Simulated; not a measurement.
## Property card for Na

Na:
```yaml
crystal:
  lattice:
    - [-2.02656, 2.02656, 2.02656]
    - [2.02656, -2.02656, 2.02656]
    - [2.02656, 2.02656, -2.02656]
  atoms:
    - { symbol: Na, position: [0.00000, 0.00000, 0.00000] }
```

Space group Im-3m (No. 229), bcc (W type); conventional cell a = b = c = 4.053 Å, α = β = γ = 90.00°.

Method: the unnamed program at the LDA level (PAW). Structure relaxed to zero pressure with the same functional. Other levels are named where they apply.

### Cell and energy

```
Quantity              Value
---------------  ----------
Volume per atom    33.29 Å³
Density          1.15 g/cm³
```

### Electronic structure

```
Item                                                                        Result
------------------------------------  --------------------------------------------
Electronic character                                             metallic (no gap)
Density of states at the Fermi level  0.44 states/eV per atom (mean over ±0.08 eV)
```

### Mechanics

```
Property                                                                       Value
--------------------------------------------  --------------------------------------
Bulk modulus (Birch–Murnaghan fit)                                           9.1 GPa
Pressure derivative B′                                                           3.7
Elastic constants (relaxed ions, GPa)               C11 = 10.2, C12 = 8.6, C44 = 7.0
Mechanical stability                          stable (all eigenvalues of C positive)
Hill bulk and shear moduli                                           9.1 and 3.1 GPa
Young's modulus                                                              8.4 GPa
Poisson's ratio                                                                 0.35
Debye temperature from the elastic constants                                   171 K
```

### Phonons

```
Property                                                Value
-------------------------------  ----------------------------
Dynamical stability on the path  stable (no imaginary branch)
Zero-point energy                               16.9 meV/atom
Vibrational entropy at 300 K          47.9 J/(K·mol of atoms)
```

Measured values beside these (the calculation is for a static lattice, so differences also hold thermal and zero-point effects unless the basis says static lattice):

| quantity | measured | LDA | basis and source |
|---|---|---|---|
| a (Å) | 4.214 | 4.053 | static lattice; 0 K; static lattice: zero-point anharmonic expansion removed; as given in Daniel Mejia-Rodriguez, S. B. Trickey, Physical review. B. (2018), arXiv:1807.09216 |
| B₀ (GPa) | 7.9 | 9.1 | static lattice; 0 K; 0 K value with the zero-point phonon effect removed; as given in Daniel Mejia-Rodriguez, S. B. Trickey, Physical review. B. (2018), arXiv:1807.09216 |
| C11 (GPa) | 8.2 | 10.2 | temperature not stated; as given in arXiv:1601.06701 |
| C12 (GPa) | 6.7 | 8.6 | temperature not stated; as given in arXiv:1601.06701 |
| C44 (GPa) | 5.5 | 7.0 | temperature not stated; as given in arXiv:1601.06701 |

The cell was relaxed with LDA under the symmetry of its start. As this level gives no gap, shear constants depend on the k-mesh and smearing (Fermi–Dirac, 0.1 eV here). As this level gives no gap, phonon frequencies hold no LO–TO term and depend on the k-mesh and smearing (Fermi–Dirac, 0.1 eV here).

Potentials: the earlier of the program's two PAW sets. The files were generated under PBE; for other functionals the program regenerates the frozen cores, and for LDA and PBEsol the local potential too.
